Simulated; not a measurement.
Q: Cu$_{3}$Au (Cu3Au type, Pm-3m) is relaxed with DFT-r²SCAN with PAW potentials. What lattice parameters of the conventional cell result?

A: a = 3.734 Å.

Measured, for comparison: a (Å) 3.750 [temperature not stated; as given in Niraj K. Nepal, Santosh Adhikari, Jefferson E. Bates et al., Physical review. B. (2019), arXiv:1905.09348] against 3.734. The calculation is for a static lattice.

Symmetry was held in the r²SCAN relaxation; of distortions, only those at the zone centre were tested. No spin polarisation was allowed. Scalar-relativistic: spin–orbit coupling is off unless named, which matters more the heavier the elements.

Potentials: the later of the program's two PAW sets.
